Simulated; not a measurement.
# MgH₂+ (doublet): SPW92, PBE, BLYP, r2SCAN, PBE0 over a scan of the angle H2–Mg1–H3, cc-pVQZ, part 2 of 3

Gaussian basis; cc-pVQZ, all electrons in the functionals.

## (19) BLYP, 125.2°

in.yaml

```yaml
crystal:
  periodic: [false, false, false]
  atoms:
    - {symbol: Mg, position_ang: [-0.063270, 0.000000, 0.000000]}
    - {symbol: H, position_ang: [0.762834, 0.000000, -1.593717]}
    - {symbol: H, position_ang: [0.762834, 0.000000, 1.593717]}
basis:
  gaussian: {orbitals: cc-pVQZ}
total_charge: 1
magnetization: {spin_polarized: true, initial_magnetization: 1}
hamiltonian: {xc: {name: BLYP}}
```

Run with:

```bash
> dft run in.yaml --threads 1 --pin off --events-out ev --progress --plain --max-ram 2393MiB
```

What it wrote (excerpt; [...] marks lines left out):

```text
Functional definition: BLYP
  name "BLYP"
  cite "Becke, Phys. Rev. A 38, 3098 (1988) doi:10.1103/PhysRevA.38.3098"
  cite "Lee, Yang & Parr, Phys. Rev. B 37, 785 (1988) doi:10.1103/PhysRevB.37.785"
[...]
434 factors; their error is unknown
[...]
mean field -5466.84749809 eV, -200.9029399926 hartree, gradient 2.2e-5 eV, S^2 0.774095; 0 other end points of the search recorded, 0 dependent functions left out
reference -5466.84777845 eV, -200.9029502956 hartree; 7, 6 occupied and 112, 113 virtual orbitals, 434 factors
Total energy: -5466.84777845 eV, -200.9029502956 hartree
```

It took 2.4 s on 1 thread of Arm Neoverse V1, shared host.

From the report: ⟨S²⟩ of the determinant 0.774 (pure doublet: 0.75).

## (20) BLYP, 141.0°

in.yaml

```yaml
crystal:
  periodic: [false, false, false]
  atoms:
    - {symbol: Mg, position_ang: [-0.045893, 0.000000, 0.000000]}
    - {symbol: H, position_ang: [0.553324, 0.000000, -1.692136]}
    - {symbol: H, position_ang: [0.553324, 0.000000, 1.692136]}
basis:
  gaussian: {orbitals: cc-pVQZ}
total_charge: 1
magnetization: {spin_polarized: true, initial_magnetization: 1}
hamiltonian: {xc: {name: BLYP}}
```

Launched as before.

What it wrote (excerpt; [...] marks lines left out):

```text
Functional definition: BLYP
  name "BLYP"
  cite "Becke, Phys. Rev. A 38, 3098 (1988) doi:10.1103/PhysRevA.38.3098"
  cite "Lee, Yang & Parr, Phys. Rev. B 37, 785 (1988) doi:10.1103/PhysRevB.37.785"
[...]
434 factors; their error is unknown
[...]
mean field -5466.87949759 eV, -200.9041159523 hartree, gradient 4.6e-5 eV, S^2 0.773362; 0 other end points of the search recorded, 0 dependent functions left out
reference -5466.87977891 eV, -200.9041262906 hartree; 7, 6 occupied and 112, 113 virtual orbitals, 434 factors
Total energy: -5466.87977891 eV, -200.9041262906 hartree
```

It took 2.3 s on 1 thread of Arm Neoverse V1, shared host.

From the report: ⟨S²⟩ of the determinant 0.773 (pure doublet: 0.75).

## (21) BLYP, 155.1°

in.yaml

```yaml
crystal:
  periodic: [false, false, false]
  atoms:
    - {symbol: Mg, position_ang: [-0.029640, 0.000000, 0.000000]}
    - {symbol: H, position_ang: [0.357361, 0.000000, -1.752887]}
    - {symbol: H, position_ang: [0.357361, 0.000000, 1.752887]}
basis:
  gaussian: {orbitals: cc-pVQZ}
total_charge: 1
magnetization: {spin_polarized: true, initial_magnetization: 1}
hamiltonian: {xc: {name: BLYP}}
```

Same command.

What it wrote (excerpt; [...] marks lines left out):

```text
Functional definition: BLYP
  name "BLYP"
  cite "Becke, Phys. Rev. A 38, 3098 (1988) doi:10.1103/PhysRevA.38.3098"
  cite "Lee, Yang & Parr, Phys. Rev. B 37, 785 (1988) doi:10.1103/PhysRevB.37.785"
[...]
434 factors; their error is unknown
[...]
mean field -5466.90079136 eV, -200.9048984839 hartree, gradient 6.8e-5 eV, S^2 0.772844; 0 other end points of the search recorded, 0 dependent functions left out
reference -5466.90107219 eV, -200.9049088044 hartree; 7, 6 occupied and 112, 113 virtual orbitals, 434 factors
Total energy: -5466.90107219 eV, -200.9049088044 hartree
```

It took 2.3 s on 1 thread of Arm Neoverse V1, shared host.

From the report: ⟨S²⟩ of the determinant 0.773 (pure doublet: 0.75).

## (22) BLYP, 180.0°

in.yaml

```yaml
crystal:
  periodic: [false, false, false]
  atoms:
    - {symbol: Mg, position_ang: [0.000000, 0.000000, 0.000000]}
    - {symbol: H, position_ang: [0.000000, 0.000000, -1.795100]}
    - {symbol: H, position_ang: [0.000000, 0.000000, 1.795100]}
basis:
  gaussian: {orbitals: cc-pVQZ}
total_charge: 1
magnetization: {spin_polarized: true, initial_magnetization: 1}
hamiltonian: {xc: {name: BLYP}}
```

Same command.

What it wrote (excerpt; [...] marks lines left out):

```text
Functional definition: BLYP
  name "BLYP"
  cite "Becke, Phys. Rev. A 38, 3098 (1988) doi:10.1103/PhysRevA.38.3098"
  cite "Lee, Yang & Parr, Phys. Rev. B 37, 785 (1988) doi:10.1103/PhysRevB.37.785"
[...]
434 factors; their error is unknown
[...]
mean field -5466.91658144 eV, -200.9054787587 hartree, gradient 4.8e-5 eV, S^2 0.772456; 0 other end points of the search recorded, 0 dependent functions left out
reference -5466.91686095 eV, -200.9054890305 hartree; 7, 6 occupied and 112, 113 virtual orbitals, 434 factors
Total energy: -5466.91686095 eV, -200.9054890305 hartree
```

Wall time 2.3 s (1 thread of Arm Neoverse V1, shared host).

From the report: ⟨S²⟩ of the determinant 0.772 (pure doublet: 0.75).

## (23) r2SCAN, 68.1°

in.yaml

```yaml
crystal:
  periodic: [false, false, false]
  atoms:
    - {symbol: Mg, position_ang: [-0.113912, 0.000000, 0.000000]}
    - {symbol: H, position_ang: [1.373416, 0.000000, -1.005106]}
    - {symbol: H, position_ang: [1.373416, 0.000000, 1.005106]}
basis:
  gaussian: {orbitals: cc-pVQZ}
total_charge: 1
magnetization: {spin_polarized: true, initial_magnetization: 1}
hamiltonian: {xc: {name: r2SCAN}}
```

Launched as before.

What it wrote (excerpt; [...] marks lines left out):

```text
Functional definition: r2SCAN
  name "r2SCAN"
  cite "Furness, Kaplan, Ning, Perdew & Sun, J. Phys. Chem. Lett. 11, 8208 (2020) doi:10.1021/acs.jpclett.0c02405"
  cite "Furness, Kaplan, Ning, Perdew & Sun, J. Phys. Chem. Lett. 11, 9248 (2020) doi:10.1021/acs.jpclett.0c03077"
  parent r2scan
[...]
434 factors; their error is unknown
[...]
mean field -5465.75281502 eV, -200.8627111316 hartree, gradient 1.4e-5 eV, S^2 0.785560; 0 other end points of the search recorded, 0 dependent functions left out
reference -5465.75282957 eV, -200.8627116664 hartree; 7, 6 occupied and 112, 113 virtual orbitals, 434 factors
Total energy: -5465.75282957 eV, -200.8627116664 hartree
```

Run time: 4.2 s. Hardware: 1 thread of Arm Neoverse V1, shared host.

From the report: ⟨S²⟩ of the determinant 0.786 (pure doublet: 0.75).

## (24) r2SCAN, 86.6°

in.yaml

```yaml
crystal:
  periodic: [false, false, false]
  atoms:
    - {symbol: Mg, position_ang: [-0.100057, 0.000000, 0.000000]}
    - {symbol: H, position_ang: [1.206368, 0.000000, -1.231113]}
    - {symbol: H, position_ang: [1.206368, 0.000000, 1.231113]}
basis:
  gaussian: {orbitals: cc-pVQZ}
total_charge: 1
magnetization: {spin_polarized: true, initial_magnetization: 1}
hamiltonian: {xc: {name: r2SCAN}}
```

Same command.

What it wrote (excerpt; [...] marks lines left out):

```text
Functional definition: r2SCAN
  name "r2SCAN"
  cite "Furness, Kaplan, Ning, Perdew & Sun, J. Phys. Chem. Lett. 11, 8208 (2020) doi:10.1021/acs.jpclett.0c02405"
  cite "Furness, Kaplan, Ning, Perdew & Sun, J. Phys. Chem. Lett. 11, 9248 (2020) doi:10.1021/acs.jpclett.0c03077"
  parent r2scan
[...]
434 factors; their error is unknown
[...]
mean field -5465.80562201 eV, -200.8646517528 hartree, gradient 8.8e-6 eV, S^2 0.798066; 0 other end points of the search recorded, 0 dependent functions left out
reference -5465.80563597 eV, -200.8646522657 hartree; 7, 6 occupied and 112, 113 virtual orbitals, 434 factors
Total energy: -5465.80563597 eV, -200.8646522657 hartree
```

It took 4.2 s on 1 thread of Arm Neoverse V1, shared host.

From the report: ⟨S²⟩ of the determinant 0.798 (pure doublet: 0.75).

## (25) r2SCAN, 104.1°

in.yaml

```yaml
crystal:
  periodic: [false, false, false]
  atoms:
    - {symbol: Mg, position_ang: [-0.084549, 0.000000, 0.000000]}
    - {symbol: H, position_ang: [1.019390, 0.000000, -1.415522]}
    - {symbol: H, position_ang: [1.019390, 0.000000, 1.415522]}
basis:
  gaussian: {orbitals: cc-pVQZ}
total_charge: 1
magnetization: {spin_polarized: true, initial_magnetization: 1}
hamiltonian: {xc: {name: r2SCAN}}
```

Same command.

What it wrote (excerpt; [...] marks lines left out):

```text
Functional definition: r2SCAN
  name "r2SCAN"
  cite "Furness, Kaplan, Ning, Perdew & Sun, J. Phys. Chem. Lett. 11, 8208 (2020) doi:10.1021/acs.jpclett.0c02405"
  cite "Furness, Kaplan, Ning, Perdew & Sun, J. Phys. Chem. Lett. 11, 9248 (2020) doi:10.1021/acs.jpclett.0c03077"
  parent r2scan
[...]
434 factors; their error is unknown
[...]
mean field -5465.82231273 eV, -200.8652651255 hartree, gradient 5.9e-5 eV, S^2 0.802633; 0 other end points of the search recorded, 0 dependent functions left out
reference -5465.82232673 eV, -200.8652656397 hartree; 7, 6 occupied and 112, 113 virtual orbitals, 434 factors
Total energy: -5465.82232673 eV, -200.8652656397 hartree
```

Wall time 3.9 s (1 thread of Arm Neoverse V1, shared host).

From the report: ⟨S²⟩ of the determinant 0.803 (pure doublet: 0.75).

## (26) r2SCAN, 125.2°

in.yaml

```yaml
crystal:
  periodic: [false, false, false]
  atoms:
    - {symbol: Mg, position_ang: [-0.063270, 0.000000, 0.000000]}
    - {symbol: H, position_ang: [0.762834, 0.000000, -1.593717]}
    - {symbol: H, position_ang: [0.762834, 0.000000, 1.593717]}
basis:
  gaussian: {orbitals: cc-pVQZ}
total_charge: 1
magnetization: {spin_polarized: true, initial_magnetization: 1}
hamiltonian: {xc: {name: r2SCAN}}
```

The command is unchanged.

What it wrote (excerpt; [...] marks lines left out):

```text
Functional definition: r2SCAN
  name "r2SCAN"
  cite "Furness, Kaplan, Ning, Perdew & Sun, J. Phys. Chem. Lett. 11, 8208 (2020) doi:10.1021/acs.jpclett.0c02405"
  cite "Furness, Kaplan, Ning, Perdew & Sun, J. Phys. Chem. Lett. 11, 9248 (2020) doi:10.1021/acs.jpclett.0c03077"
  parent r2scan
[...]
434 factors; their error is unknown
[...]
mean field -5465.83993898 eV, -200.8659128783 hartree, gradient 3.0e-5 eV, S^2 0.803803; 0 other end points of the search recorded, 0 dependent functions left out
reference -5465.83995324 eV, -200.8659134020 hartree; 7, 6 occupied and 112, 113 virtual orbitals, 434 factors
Total energy: -5465.83995324 eV, -200.8659134020 hartree
```

Run time: 3.6 s. Hardware: 1 thread of Arm Neoverse V1, shared host.

From the report: ⟨S²⟩ of the determinant 0.804 (pure doublet: 0.75).

## (27) r2SCAN, 141.0°

in.yaml

```yaml
crystal:
  periodic: [false, false, false]
  atoms:
    - {symbol: Mg, position_ang: [-0.045893, 0.000000, 0.000000]}
    - {symbol: H, position_ang: [0.553324, 0.000000, -1.692136]}
    - {symbol: H, position_ang: [0.553324, 0.000000, 1.692136]}
basis:
  gaussian: {orbitals: cc-pVQZ}
total_charge: 1
magnetization: {spin_polarized: true, initial_magnetization: 1}
hamiltonian: {xc: {name: r2SCAN}}
output: {forces: true}
```

Launched as before.

What it wrote:

```text
Functional definition: r2SCAN
  name "r2SCAN"
  cite "Furness, Kaplan, Ning, Perdew & Sun, J. Phys. Chem. Lett. 11, 8208 (2020) doi:10.1021/acs.jpclett.0c02405"
  cite "Furness, Kaplan, Ning, Perdew & Sun, J. Phys. Chem. Lett. 11, 9248 (2020) doi:10.1021/acs.jpclett.0c03077"
  parent r2scan
  parameter k0 = 0.174
  parameter k1 = 0.065
  parameter a1 = 4.9479
  exchange = r2scan_x(k0 = k0, k1 = k1, a1 = a1)
  correlation = r2scan_c
434 factors; their error is unknown
mean field evaluation 1: about -5465.3055 eV, gradient 7.0e0 eV
mean field evaluation 2: about -5465.7667 eV, gradient 3.3e0 eV
mean field evaluation 4: about -5465.8679 eV, gradient 2.6e-1 eV
mean field evaluation 8: about -5465.8539 eV, gradient 1.4e-3 eV
mean field evaluation 16: about -5465.8539 eV, gradient 3.1e-5 eV
mean field -5465.85392577 eV, -200.8664268831 hartree, gradient 3.1e-5 eV, S^2 0.803435; 0 other end points of the search recorded, 0 dependent functions left out
the calculation of the forces begins
reference -5465.85394027 eV, -200.8664274160 hartree; 7, 6 occupied and 112, 113 virtual orbitals, 434 factors
Total energy: -5465.85394027 eV, -200.8664274160 hartree
Atom 0 at    -0.045893     0.000000     0.000000 Å, force     0.033565    -0.000000    -0.000000 eV/Å
Atom 1 at     0.553324     0.000000    -1.692136 Å, force    -0.016783     0.000000    -0.033765 eV/Å
Atom 2 at     0.553324     0.000000     1.692136 Å, force    -0.016783    -0.000000     0.033765 eV/Å
Dipole moment:    -0.280063     0.000000     0.000000 e Å
```

Run time: 4.3 s. Hardware: 1 thread of Arm Neoverse V1, shared host.

From the report: ⟨S²⟩ of the determinant 0.803 (pure doublet: 0.75).

## (28) r2SCAN, 155.1°

in.yaml

```yaml
crystal:
  periodic: [false, false, false]
  atoms:
    - {symbol: Mg, position_ang: [-0.029640, 0.000000, 0.000000]}
    - {symbol: H, position_ang: [0.357361, 0.000000, -1.752887]}
    - {symbol: H, position_ang: [0.357361, 0.000000, 1.752887]}
basis:
  gaussian: {orbitals: cc-pVQZ}
total_charge: 1
magnetization: {spin_polarized: true, initial_magnetization: 1}
hamiltonian: {xc: {name: r2SCAN}}
output: {forces: true}
```

Same command.

What it wrote:

```text
Functional definition: r2SCAN
  name "r2SCAN"
  cite "Furness, Kaplan, Ning, Perdew & Sun, J. Phys. Chem. Lett. 11, 8208 (2020) doi:10.1021/acs.jpclett.0c02405"
  cite "Furness, Kaplan, Ning, Perdew & Sun, J. Phys. Chem. Lett. 11, 9248 (2020) doi:10.1021/acs.jpclett.0c03077"
  parent r2scan
  parameter k0 = 0.174
  parameter k1 = 0.065
  parameter a1 = 4.9479
  exchange = r2scan_x(k0 = k0, k1 = k1, a1 = a1)
  correlation = r2scan_c
434 factors; their error is unknown
mean field evaluation 1: about -5465.3373 eV, gradient 6.8e0 eV
mean field evaluation 2: about -5465.7787 eV, gradient 3.3e0 eV
mean field evaluation 4: about -5465.8782 eV, gradient 2.6e-1 eV
mean field evaluation 8: about -5465.8646 eV, gradient 1.2e-2 eV
mean field evaluation 16: about -5464.5054 eV, gradient 2.5e0 eV
mean field -5465.86460583 eV, -200.8668193682 hartree, gradient 4.0e-5 eV, S^2 0.802934; 0 other end points of the search recorded, 0 dependent functions left out
the calculation of the forces begins
reference -5465.86462054 eV, -200.8668199088 hartree; 7, 6 occupied and 112, 113 virtual orbitals, 434 factors
Total energy: -5465.86462054 eV, -200.8668199088 hartree
Atom 0 at    -0.029640     0.000000     0.000000 Å, force     0.028828    -0.000000    -0.000000 eV/Å
Atom 1 at     0.357361     0.000000    -1.752887 Å, force    -0.014414     0.000000    -0.030012 eV/Å
Atom 2 at     0.357361     0.000000     1.752887 Å, force    -0.014414    -0.000000     0.030012 eV/Å
Dipole moment:    -0.180243    -0.000000     0.000000 e Å
```

It took 4.8 s on 1 thread of Arm Neoverse V1, shared host.

From the report: ⟨S²⟩ of the determinant 0.803 (pure doublet: 0.75).

## (29) r2SCAN, 180.0°

in.yaml

```yaml
crystal:
  periodic: [false, false, false]
  atoms:
    - {symbol: Mg, position_ang: [0.000000, 0.000000, 0.000000]}
    - {symbol: H, position_ang: [0.000000, 0.000000, -1.795100]}
    - {symbol: H, position_ang: [0.000000, 0.000000, 1.795100]}
basis:
  gaussian: {orbitals: cc-pVQZ}
total_charge: 1
magnetization: {spin_polarized: true, initial_magnetization: 1}
hamiltonian: {xc: {name: r2SCAN}}
```

The command is unchanged.

What it wrote (excerpt; [...] marks lines left out):

```text
Functional definition: r2SCAN
  name "r2SCAN"
  cite "Furness, Kaplan, Ning, Perdew & Sun, J. Phys. Chem. Lett. 11, 8208 (2020) doi:10.1021/acs.jpclett.0c02405"
  cite "Furness, Kaplan, Ning, Perdew & Sun, J. Phys. Chem. Lett. 11, 9248 (2020) doi:10.1021/acs.jpclett.0c03077"
  parent r2scan
[...]
434 factors; their error is unknown
[...]
mean field -5465.87306471 eV, -200.8671302262 hartree, gradient 2.2e-5 eV, S^2 0.802485; 0 other end points of the search recorded, 0 dependent functions left out
reference -5465.87307970 eV, -200.8671307773 hartree; 7, 6 occupied and 112, 113 virtual orbitals, 434 factors
Total energy: -5465.87307970 eV, -200.8671307773 hartree
```

Wall time 3.9 s (1 thread of Arm Neoverse V1, shared host).

From the report: ⟨S²⟩ of the determinant 0.802 (pure doublet: 0.75).

## (30) PBE0, 68.1°

in.yaml

```yaml
crystal:
  periodic: [false, false, false]
  atoms:
    - {symbol: Mg, position_ang: [-0.113912, 0.000000, 0.000000]}
    - {symbol: H, position_ang: [1.373416, 0.000000, -1.005106]}
    - {symbol: H, position_ang: [1.373416, 0.000000, 1.005106]}
basis:
  gaussian: {orbitals: cc-pVQZ}
total_charge: 1
magnetization: {spin_polarized: true, initial_magnetization: 1}
hamiltonian: {xc: {name: PBE0}}
output: {orbitals: {seedname: orbitals}}
```

The command is unchanged.

What it wrote (excerpt; [...] marks lines left out):

```text
Functional definition: PBE0
  name "PBE0"
  cite "Adamo & Barone, J. Chem. Phys. 110, 6158 (1999) doi:10.1063/1.478522"
  cite "Perdew, Burke & Ernzerhof, Phys. Rev. Lett. 77, 3865 (1996) doi:10.1103/PhysRevLett.77.3865"
  parent pbe
[...]
446 factors; their error is unknown
[...]
mean field -5463.44980325 eV, -200.7780770102 hartree, gradient 5.1e-6 eV, S^2 0.780559; 0 other end points of the search recorded, 0 dependent functions left out
reference -5463.44983303 eV, -200.7780781047 hartree; 7, 6 occupied and 112, 113 virtual orbitals, 446 factors
Total energy: -5463.44983303 eV, -200.7780781047 hartree
```

Run time: 2.2 s. Hardware: 1 thread of Arm Neoverse V1, shared host.

From the report: ⟨S²⟩ of the determinant 0.781 (pure doublet: 0.75).

## (31) PBE0, 86.6°

in.yaml

```yaml
crystal:
  periodic: [false, false, false]
  atoms:
    - {symbol: Mg, position_ang: [-0.100057, 0.000000, 0.000000]}
    - {symbol: H, position_ang: [1.206368, 0.000000, -1.231113]}
    - {symbol: H, position_ang: [1.206368, 0.000000, 1.231113]}
basis:
  gaussian: {orbitals: cc-pVQZ}
total_charge: 1
magnetization: {spin_polarized: true, initial_magnetization: 1}
hamiltonian: {xc: {name: PBE0}}
output: {orbitals: {seedname: orbitals}}
```

Same command.

What it wrote (excerpt; [...] marks lines left out):

```text
Functional definition: PBE0
  name "PBE0"
  cite "Adamo & Barone, J. Chem. Phys. 110, 6158 (1999) doi:10.1063/1.478522"
  cite "Perdew, Burke & Ernzerhof, Phys. Rev. Lett. 77, 3865 (1996) doi:10.1103/PhysRevLett.77.3865"
  parent pbe
[...]
446 factors; their error is unknown
[...]
mean field -5463.49856917 eV, -200.7798691248 hartree, gradient 2.3e-5 eV, S^2 0.791038; 0 other end points of the search recorded, 0 dependent functions left out
reference -5463.49859850 eV, -200.7798702026 hartree; 7, 6 occupied and 112, 113 virtual orbitals, 446 factors
Total energy: -5463.49859850 eV, -200.7798702026 hartree
```

Run time: 2.4 s. Hardware: 1 thread of Arm Neoverse V1, shared host.

From the report: ⟨S²⟩ of the determinant 0.791 (pure doublet: 0.75).

## (32) PBE0, 104.1°

in.yaml

```yaml
crystal:
  periodic: [false, false, false]
  atoms:
    - {symbol: Mg, position_ang: [-0.084549, 0.000000, 0.000000]}
    - {symbol: H, position_ang: [1.019390, 0.000000, -1.415522]}
    - {symbol: H, position_ang: [1.019390, 0.000000, 1.415522]}
basis:
  gaussian: {orbitals: cc-pVQZ}
total_charge: 1
magnetization: {spin_polarized: true, initial_magnetization: 1}
hamiltonian: {xc: {name: PBE0}}
output: {orbitals: {seedname: orbitals}}
```

Same command.

What it wrote (excerpt; [...] marks lines left out):

```text
Functional definition: PBE0
  name "PBE0"
  cite "Adamo & Barone, J. Chem. Phys. 110, 6158 (1999) doi:10.1063/1.478522"
  cite "Perdew, Burke & Ernzerhof, Phys. Rev. Lett. 77, 3865 (1996) doi:10.1103/PhysRevLett.77.3865"
  parent pbe
[...]
446 factors; their error is unknown
[...]
mean field -5463.51191497 eV, -200.7803595738 hartree, gradient 1.8e-5 eV, S^2 0.795431; 0 other end points of the search recorded, 0 dependent functions left out
reference -5463.51194436 eV, -200.7803606540 hartree; 7, 6 occupied and 112, 113 virtual orbitals, 446 factors
Total energy: -5463.51194436 eV, -200.7803606540 hartree
```

Run time: 2.3 s. Hardware: 1 thread of Arm Neoverse V1, shared host.

From the report: ⟨S²⟩ of the determinant 0.795 (pure doublet: 0.75).

## (33) PBE0, 125.2°

in.yaml

```yaml
crystal:
  periodic: [false, false, false]
  atoms:
    - {symbol: Mg, position_ang: [-0.063270, 0.000000, 0.000000]}
    - {symbol: H, position_ang: [0.762834, 0.000000, -1.593717]}
    - {symbol: H, position_ang: [0.762834, 0.000000, 1.593717]}
basis:
  gaussian: {orbitals: cc-pVQZ}
total_charge: 1
magnetization: {spin_polarized: true, initial_magnetization: 1}
hamiltonian: {xc: {name: PBE0}}
output: {orbitals: {seedname: orbitals}}
```

The command is unchanged.

What it wrote (excerpt; [...] marks lines left out):

```text
Functional definition: PBE0
  name "PBE0"
  cite "Adamo & Barone, J. Chem. Phys. 110, 6158 (1999) doi:10.1063/1.478522"
  cite "Perdew, Burke & Ernzerhof, Phys. Rev. Lett. 77, 3865 (1996) doi:10.1103/PhysRevLett.77.3865"
  parent pbe
[...]
446 factors; their error is unknown
[...]
mean field -5463.52632454 eV, -200.7808891157 hartree, gradient 2.0e-5 eV, S^2 0.797255; 0 other end points of the search recorded, 0 dependent functions left out
reference -5463.52635420 eV, -200.7808902055 hartree; 7, 6 occupied and 112, 113 virtual orbitals, 446 factors
Total energy: -5463.52635420 eV, -200.7808902055 hartree
```

Wall time 1.9 s (1 thread of Arm Neoverse V1, shared host).

From the report: ⟨S²⟩ of the determinant 0.797 (pure doublet: 0.75).

[end of part 2 of 3]
